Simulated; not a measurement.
Spinel CdIn2S4, treated with LDA (PAW).

Run with plane-wave cutoff 520 eV, 6×6×6 k mesh, Fermi–Dirac smearing 0.01 eV, scalar-relativistic PAW data made under PBE.

Shape and atoms are relaxed at each volume.

Pressure at four volumes; x = ln(V/22.151 Å³). One pressure is withheld.

```tsv
V (Å³/atom)	x	P (GPa)
21.265	-0.0408	?
21.708	-0.0202	1.67
22.151	0.0000	0.00
23.038	0.0393	-2.81
```

Problem. Pass a parabola P(x) through the three rows shown, estimate the bulk modulus and its pressure derivative near zero pressure, and predict the withheld pressure.

Solution. Slopes between the rows: (0.00 − (1.67))/(0.0000 − (-0.0202)) = -82.67 and (-2.81 − (0.00))/(0.0393 − (0.0000)) = -71.50 GPa. Their difference over the span 0.0595 is c = 11.17/0.0595 = 187.7 GPa, so P(x) = 1.67 + (-82.67)(x − (-0.0202)) + 187.7 (x − (-0.0202))(x − (0.0000)). At the middle row B = −dP/dx = −[-82.67 + 187.7 × 0.0202] = 78.9 GPa, and B′ = dB/dP = 2c/B = 4.8. At x = -0.0408 the parabola gives 3.53 GPa; the run gives 3.54 GPa. The Birch–Murnaghan fit to the energies at all volumes has B0 = 78.7 GPa and B′ = 4.8.

Measured, for comparison: bulk modulus 78 GPa (temperature not stated, not corrected to a static lattice, high-pressure X-ray diffraction (their note d); as tabulated in Krasnenko and Brik (2014), arXiv:1310.3228). Computed (rounded) less measured: bulk modulus +0.9 %.

Note: the bulk modulus comes from volumes at which shape and atoms were relaxed.

Spin–orbit coupling is not included.

The program is an electronic-structure code.
